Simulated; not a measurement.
**CHN (singlet): correlated methods under varied settings at distance N1–C2 = 0.937 Å**

What do other methods and options give for CHN (singlet) at this geometry, and how long do they take?

Computed with an electronic-structure code, Gaussian basis. Level: the settings change from run to run.

27 further runs of the same task are left out: 1 for a known fault of the program, 23 that didn't finish, 3 set aside as unsound or not needed.

**1. The system**

The geometry derives from a PBE0/def2-TZVP stationary point (not a proven minimum). One bond is set to the value named and the two fragments are kept rigid.

3 atoms, charge 0, spin multiplicity 1.

Atoms are counted from 1 here; the program's logs count them from 0.

Bond lengths: N1–C2 0.937 Å, C2–H3 1.069 Å. Angles: N1–C2–H3 180.0°.

Geometry (Å):

```xyz
3

N     0.0000    0.0000   -0.9809
C     0.0000    0.0000   -0.0439
H     0.0000    0.0000    1.0248
```

**2. MP2 on RHF/6-31G**

in.yaml

```yaml
crystal:
  periodic: [false, false, false]
  atoms:
    - {symbol: N, position_ang: [0.000000, 0.000000, -0.980908]}
    - {symbol: C, position_ang: [0.000000, 0.000000, -0.043908]}
    - {symbol: H, position_ang: [0.000000, 0.000000, 1.024817]}
basis:
  gaussian: {orbitals: 6-31G}
magnetization: {spin_polarized: false}
correlation: {method: mp2, electrons: valence}
scf: {lower_state_search: light}
```

The run is started by

```console
dft run in.yaml --threads 1 --pin off --events-out ev --progress --plain --max-ram 2393MiB
```

The log of the run:

```text
Functional definition: HF
  name "HF"
  cite "Fock, Z. Phys. 61, 126 (1930) doi:10.1007/BF01340294"
  parent pbe
  exchange = exact_x
  correlation = 0
291 factors; integrals over basis functions are off by at most 2.1e-4 eV
mean field evaluation 1: about -2519.0624 eV, gradient 3.0e1 eV
mean field evaluation 2: about -2519.0842 eV, gradient 3.0e1 eV
mean field evaluation 4: about -2521.0939 eV, gradient 1.8e0 eV
mean field evaluation 8: about -2521.1067 eV, gradient 1.8e-2 eV
a density is far from that of the atoms, so the factors are made again for it
313 factors; integrals over basis functions are off by at most 2.5e-5 eV
mean field evaluation 16: about -2521.1068 eV, gradient 1.1e-1 eV
mean field evaluation 32: about -2521.1068 eV, gradient 2.2e-6 eV
mean field -2521.10680282 eV, -92.6489661361 hartree, gradient 2.2e-6 eV, S^2 0.000000; 1 other end points of the search recorded, 0 dependent functions left out
2 core orbitals not correlated: weight in the atoms' cores, before any rotation towards them, 1.000 or more for the frozen orbitals, at most 0.000 for the correlated occupied ones
reference -2521.10680282 eV, -92.6489661361 hartree; 5, 5 occupied and 13, 13 virtual orbitals, 313 factors
second order -4.58985117 eV of doubles, -0.00000000 eV of singles
Total energy: -2525.69665399 eV, -92.8176400556 hartree
```

Run time: 0.18 s. Hardware: 1 thread of Arm Neoverse V1, shared host.

**3. CISD/6-31G**

in.yaml

```yaml
crystal:
  periodic: [false, false, false]
  atoms:
    - {symbol: N, position_ang: [0.000000, 0.000000, -0.980908]}
    - {symbol: C, position_ang: [0.000000, 0.000000, -0.043908]}
    - {symbol: H, position_ang: [0.000000, 0.000000, 1.024817]}
basis:
  gaussian: {orbitals: 6-31G, fitting: {mean_field: def2-universal-jkfit}}
correlation: {active_space: {ras: {orbitals: [5, 0, 13], electrons: 10, max_holes: 2, max_particles: 2}, fixed_orbitals: true}}
output: {forces: true}
```

The command is unchanged.

The log of the run, shortened:

```text
Functional definition: HF
  name "HF"
  cite "Fock, Z. Phys. 61, 126 (1930) doi:10.1007/BF01340294"
  parent pbe
[...]
170 factors; integrals over basis functions are off by at most 2.1e-2 eV
[...]
mean field -2521.10575166 eV, -92.6489275067 hartree, gradient 7.3e-7 eV, S^2 0.000000; 0 other end points of the search recorded, 0 dependent functions left out
reference -2521.10575166 eV, -92.6489275067 hartree; 7, 7 occupied and 13, 13 virtual orbitals, 170 factors
state -2525.70191070 eV, -92.8178332359 hartree
[...]
Total energy: -2525.70191070 eV, -92.8178332359 hartree
Atom 0 at     0.000000     0.000000    -0.980908 Å, force     0.000000    -0.000000   -61.909316 eV/Å
Atom 1 at     0.000000     0.000000    -0.043908 Å, force    -0.000000     0.000000    62.337076 eV/Å
Atom 2 at     0.000000     0.000000     1.024817 Å, force    -0.000000    -0.000000    -0.427760 eV/Å
Dipole moment:    -0.000000     0.000000     0.615913 e Å
```

Run time: 0.51 s. Hardware: 1 thread of Arm Neoverse V1, shared host.

From the report: 1,764 determinants.

**4. MRCISD+Q(relaxed)(2,3)/6-31G**

in.yaml

```yaml
crystal:
  periodic: [false, false, false]
  atoms:
    - {symbol: N, position_ang: [0.000000, 0.000000, -0.980908]}
    - {symbol: C, position_ang: [0.000000, 0.000000, -0.043908]}
    - {symbol: H, position_ang: [0.000000, 0.000000, 1.024817]}
basis:
  gaussian: {orbitals: 6-31G, point_charges: [{charge: 0.50, position_ang: [2.676, -0.065, -0.807]}]}
correlation: {method: fic_mrcisd_q_relaxed, electrons: all, active_space: {window: {electrons: 2, orbitals: 3}}}
```

Same command.

The log of the run, shortened:

```text
Functional definition: HF
  name "HF"
  cite "Fock, Z. Phys. 61, 126 (1930) doi:10.1007/BF01340294"
  parent pbe
[...]
291 factors; integrals over basis functions are off by at most 2.1e-4 eV
[...]
a density is far from that of the atoms, so the factors are made again for it
313 factors; integrals over basis functions are off by at most 2.5e-5 eV
[...]
mean field -2521.20873285 eV, -92.6527119955 hartree, gradient 2.2e-6 eV, S^2 0.000000; 1 other end points of the search recorded, 0 dependent functions left out
reference -2521.20873285 eV, -92.6527119955 hartree; 7, 7 occupied and 13, 13 virtual orbitals, 313 factors
state -2521.81835606 eV, -92.6751152354 hartree
contracted CI cycle   1: correlation 0.00000000 eV, 0.0000000000 hartree, residual 1.94e1 eV
contracted CI cycle   2: correlation -3.92589095 eV, -0.1442738312 hartree, residual 3.59e0 eV
contracted CI cycle   3: correlation -4.10963414 eV, -0.1510262690 hartree, residual 1.30e0 eV
contracted CI cycle   4: correlation -4.13440241 eV, -0.1519364862 hartree, residual 3.81e-1 eV
contracted CI cycle   5: correlation -4.13642732 eV, -0.1520109002 hartree, residual 1.10e-1 eV
contracted CI cycle   6: correlation -4.13660633 eV, -0.1520174788 hartree, residual 4.23e-2 eV
contracted CI cycle   7: correlation -4.13663262 eV, -0.1520184447 hartree, residual 1.34e-2 eV
contracted CI cycle   8: correlation -4.13663555 eV, -0.1520185527 hartree, residual 4.37e-3 eV
contracted CI cycle   9: correlation -4.13663586 eV, -0.1520185639 hartree, residual 1.31e-3 eV
state -2521.81835606 eV, -92.6751152354 hartree; corrected -2526.20027834 eV, -92.8361479091 hartree
Total energy: -2526.20027834 eV, -92.8361479091 hartree
```

Run time: 0.66 s. Hardware: 1 thread of Arm Neoverse V1, shared host.

From the report: 9 determinants; active occupations 1.97, 0.03, 0.00.

**5. CCSD(T) on RHF/6-31G**

in.yaml

```yaml
crystal:
  periodic: [false, false, false]
  atoms:
    - {symbol: N, position_ang: [0.000000, 0.000000, -0.980908]}
    - {symbol: C, position_ang: [0.000000, 0.000000, -0.043908]}
    - {symbol: H, position_ang: [0.000000, 0.000000, 1.024817]}
basis:
  gaussian: {orbitals: 6-31G}
magnetization: {spin_polarized: false}
correlation: {method: ccsd_t, electrons: all}
```

Same command.

The log of the run, shortened:

```text
Functional definition: HF
  name "HF"
  cite "Fock, Z. Phys. 61, 126 (1930) doi:10.1007/BF01340294"
  parent pbe
[...]
291 factors; integrals over basis functions are off by at most 2.1e-4 eV
[...]
a density is far from that of the atoms, so the factors are made again for it
313 factors; integrals over basis functions are off by at most 2.5e-5 eV
[...]
mean field -2521.10680282 eV, -92.6489661361 hartree, gradient 2.2e-6 eV, S^2 0.000000; 1 other end points of the search recorded, 0 dependent functions left out
reference -2521.10680282 eV, -92.6489661361 hartree; 7, 7 occupied and 13, 13 virtual orbitals, 313 factors
second order -4.65789534 eV of doubles, -0.00000000 eV of singles
cycle   1  -4.73573696 eV  change   -7.8e-2 eV  update   4.6e-2
[...]
cycle   7  -4.91894334 eV  change   -7.9e-6 eV  update   1.7e-5
perturbative correction -0.10511538 eV, -0.0038629189 hartree
Total energy: -2526.13086154 eV, -92.8335968885 hartree
```

Wall time 0.27 s (1 thread of Arm Neoverse V1, shared host).

From the report: correlation -5.0241 eV; T1 0.007; largest double amplitude 0.07.

**6. CISD/6-31G**

Changes to in.yaml since step 5:

```diff
@@ -8,3 +8,3 @@
   gaussian: {orbitals: 6-31G}
-magnetization: {spin_polarized: false}
-correlation: {method: ccsd_t, electrons: all}
+correlation: {active_space: {ras: {orbitals: [5, 0, 13], electrons: 10, max_holes: 2, max_particles: 2}, fixed_orbitals: true}}
+scf: {lower_state_search: off}
```

Launched as before.

The log of the run, shortened:

```text
Functional definition: HF
  name "HF"
  cite "Fock, Z. Phys. 61, 126 (1930) doi:10.1007/BF01340294"
  parent pbe
[...]
291 factors; integrals over basis functions are off by at most 2.1e-4 eV
[...]
a density is far from that of the atoms, so the factors are made again for it
313 factors; integrals over basis functions are off by at most 2.5e-5 eV
[...]
mean field -2521.10680282 eV, -92.6489661361 hartree, gradient 2.2e-6 eV, S^2 0.000000; 1 other end points of the search recorded, 0 dependent functions left out
reference -2521.10680282 eV, -92.6489661361 hartree; 7, 7 occupied and 13, 13 virtual orbitals, 313 factors
state -2525.70298369 eV, -92.8178726675 hartree
Total energy: -2525.70298369 eV, -92.8178726675 hartree
Checks for a lower state left out: stability, starts, cluster_reference, orbital_swaps, neighbouring_geometries, increment
```

Wall time 0.57 s (1 thread of Arm Neoverse V1, shared host).

From the report: 1,764 determinants.

**7. CISD/6-31G**

Changes to in.yaml since step 6:

```diff
@@ -9,2 +9,3 @@
 correlation: {active_space: {ras: {orbitals: [5, 0, 13], electrons: 10, max_holes: 2, max_particles: 2}, fixed_orbitals: true}}
-scf: {lower_state_search: off}
+accuracy: high
+scf: {lower_state_search: full}
```

The command is unchanged.

The log of the run:

```text
Functional definition: HF
  name "HF"
  cite "Fock, Z. Phys. 61, 126 (1930) doi:10.1007/BF01340294"
  parent pbe
  exchange = exact_x
  correlation = 0
455 factors; integrals over basis functions are off by at most 2.9e-9 eV
mean field evaluation 1: about -2519.0624 eV, gradient 3.0e1 eV
mean field evaluation 2: about -2519.0844 eV, gradient 3.0e1 eV
mean field evaluation 4: about -2521.0940 eV, gradient 1.8e0 eV
mean field evaluation 8: about -2521.1068 eV, gradient 1.8e-2 eV
mean field -2521.10681247 eV, -92.6489664909 hartree, gradient 1.3e-8 eV, S^2 0.000000; 0 other end points of the search recorded, 0 dependent functions left out
reference -2521.10681247 eV, -92.6489664909 hartree; 7, 7 occupied and 13, 13 virtual orbitals, 455 factors
state -2525.70299549 eV, -92.8178731014 hartree
Total energy: -2525.70299549 eV, -92.8178731014 hartree
```

Wall time 0.57 s (1 thread of Arm Neoverse V1, shared host).

From the report: 1,764 determinants.

**8. CISDT/6-31G**

in.yaml

```yaml
crystal:
  periodic: [false, false, false]
  atoms:
    - {symbol: N, position_ang: [0.000000, 0.000000, -0.980908]}
    - {symbol: C, position_ang: [0.000000, 0.000000, -0.043908]}
    - {symbol: H, position_ang: [0.000000, 0.000000, 1.024817]}
basis:
  gaussian: {orbitals: 6-31G, fitting: {mean_field: def2-universal-jkfit}}
correlation: {active_space: {ras: {orbitals: [5, 0, 13], electrons: 10, max_holes: 3, max_particles: 3}, fixed_orbitals: true}}
output: {forces: true}
```

Same command.

The log of the run, shortened:

```text
Functional definition: HF
  name "HF"
  cite "Fock, Z. Phys. 61, 126 (1930) doi:10.1007/BF01340294"
  parent pbe
[...]
170 factors; integrals over basis functions are off by at most 2.1e-2 eV
[...]
mean field -2521.10575166 eV, -92.6489275067 hartree, gradient 7.3e-7 eV, S^2 0.000000; 0 other end points of the search recorded, 0 dependent functions left out
reference -2521.10575166 eV, -92.6489275067 hartree; 7, 7 occupied and 13, 13 virtual orbitals, 170 factors
state -2525.80141946 eV, -92.8214901155 hartree
[...]
Total energy: -2525.80141946 eV, -92.8214901155 hartree
Atom 0 at     0.000000     0.000000    -0.980908 Å, force     0.000000    -0.000000   -62.140491 eV/Å
Atom 1 at     0.000000     0.000000    -0.043908 Å, force    -0.000000     0.000000    62.543224 eV/Å
Atom 2 at     0.000000     0.000000     1.024817 Å, force    -0.000000    -0.000000    -0.402733 eV/Å
Dipole moment:    -0.000000     0.000000     0.613527 e Å
```

Wall time 0.91 s (1 thread of Arm Neoverse V1, shared host).

From the report: 29,284 determinants.

**9. CCSD on UHF/6-31G**

in.yaml

```yaml
crystal:
  periodic: [false, false, false]
  atoms:
    - {symbol: N, position_ang: [0.000000, 0.000000, -0.980908]}
    - {symbol: C, position_ang: [0.000000, 0.000000, -0.043908]}
    - {symbol: H, position_ang: [0.000000, 0.000000, 1.024817]}
basis:
  gaussian: {orbitals: 6-31G}
magnetization: {spin_polarized: true, initial_magnetization: 0}
correlation: {method: ccsd, electrons: outside_noble_gas}
scf: {lower_state_search: full}
```

Launched as before.

The log of the run, shortened:

```text
Functional definition: HF
  name "HF"
  cite "Fock, Z. Phys. 61, 126 (1930) doi:10.1007/BF01340294"
  parent pbe
[...]
291 factors; integrals over basis functions are off by at most 2.1e-4 eV
[...]
a density is far from that of the atoms, so the factors are made again for it
313 factors; integrals over basis functions are off by at most 2.5e-5 eV
[...]
mean field -2521.10680282 eV, -92.6489661361 hartree, gradient 1.6e-6 eV, S^2 0.000000; 1 other end points of the search recorded, 0 dependent functions left out
2 core orbitals not correlated: weight in the atoms' cores, before any rotation towards them, 1.000 or more for the frozen orbitals, at most 0.000 for the correlated occupied ones
reference -2521.10680282 eV, -92.6489661361 hartree; 5, 5 occupied and 13, 13 virtual orbitals, 313 factors
second order -4.58985117 eV of doubles, -0.00000000 eV of singles
cycle   1  -4.67434935 eV  change   -8.4e-2 eV  update   4.6e-2
[...]
cycle   8  -4.85729022 eV  change   -2.9e-6 eV  update   5.8e-6
Total energy: -2525.96409304 eV, -92.8274682592 hartree
```

It took 0.39 s on 1 thread of Arm Neoverse V1, shared host.

From the report: ⟨S²⟩ of the determinant 0.000 (pure singlet: 0.00); correlation -4.8573 eV; T1 0.009; largest double amplitude 0.07.

**10. CCSD on RHF/x2c-TZVPPall**

Changes to in.yaml since step 9:

```diff
@@ -7,5 +7,5 @@
 basis:
-  gaussian: {orbitals: 6-31G}
-magnetization: {spin_polarized: true, initial_magnetization: 0}
+  gaussian: {orbitals: x2c-TZVPPall}
+magnetization: {spin_polarized: false}
 correlation: {method: ccsd, electrons: outside_noble_gas}
-scf: {lower_state_search: full}
+output: {forces: true}
```

Launched as before.

The log of the run, shortened:

```text
Functional definition: HF
  name "HF"
  cite "Fock, Z. Phys. 61, 126 (1930) doi:10.1007/BF01340294"
  parent pbe
[...]
462 factors; integrals over basis functions are off by at most 1.2e-3 eV
[...]
mean field -2525.53288839 eV, -92.8116217806 hartree, gradient 1.5e-6 eV, S^2 0.000000; 0 other end points of the search recorded, 0 dependent functions left out
2 core orbitals not correlated: weight in the atoms' cores, before any rotation towards them, 1.000 or more for the frozen orbitals, at most 0.000 for the correlated occupied ones
reference -2525.53288839 eV, -92.8116217806 hartree; 5, 5 occupied and 69, 69 virtual orbitals, 462 factors
second order -8.41332126 eV of doubles, -0.00000000 eV of singles
cycle   1  -8.53127825 eV  change   -1.2e-1 eV  update   5.0e-2
[...]
cycle   9  -8.75286959 eV  change    2.4e-6 eV  update   3.6e-6
[...]
Total energy: -2534.28575798 eV, -93.1332838052 hartree
Relativity: scalar
Atom 0 at     0.000000     0.000000    -0.980908 Å, force     0.000000     0.000000   -54.602899 eV/Å
Atom 1 at     0.000000     0.000000    -0.043908 Å, force    -0.000000    -0.000000    54.992652 eV/Å
Atom 2 at     0.000000     0.000000     1.024817 Å, force     0.000000     0.000000    -0.389752 eV/Å
Dipole moment:     0.000000    -0.000000     0.628541 e Å
```

Wall time 3.7 s (1 thread of Arm Neoverse V1, shared host).

From the report: correlation -8.7529 eV; T1 0.009; largest double amplitude 0.04.

**11. The runs in one table**

Where basis and cores are those of an earlier FCI/6-31G run (-2526.0887 eV), and the state is the same kind, the miss against it is given.

```
                                               level         correlated  functions  energy (eV)  from FCI (meV)    time
                                    MP2 on RHF/6-31G            valence         20   -2525.6967           392.1  0.18 s
                                          CISD/6-31G  outside noble gas         20   -2525.7019           386.8  0.51 s
MRCISD+Q(relaxed)(2,3)/6-31G (beside a point charge)                all         20   -2526.2003                  0.66 s
                                CCSD(T) on RHF/6-31G                all         20   -2526.1309                  0.27 s
                                          CISD/6-31G  outside noble gas         20   -2525.7030           385.7  0.57 s
                                          CISD/6-31G  outside noble gas         20   -2525.7030           385.7  0.57 s
                                         CISDT/6-31G  outside noble gas         20   -2525.8014           287.3  0.91 s
                                   CCSD on UHF/6-31G  outside noble gas         20   -2525.9641           124.6  0.39 s
                            CCSD on RHF/x2c-TZVPPall  outside noble gas         76   -2534.2858                   3.7 s
```

**12. Results**

```
quantity                            value
    runs                                9
quickest         MP2 on RHF/6-31G, 0.18 s
 slowest  CCSD on RHF/x2c-TZVPPall, 3.7 s
```

Total energies in different bases, with other cores or another treatment of relativity can't be set against each other. CCSD on RHF/x2c-TZVPPall took 21 times as long as MP2 on RHF/6-31G; the jobs differ in more than the method. Among the correlated runs with a miss given, it spans +125 to +392 meV.
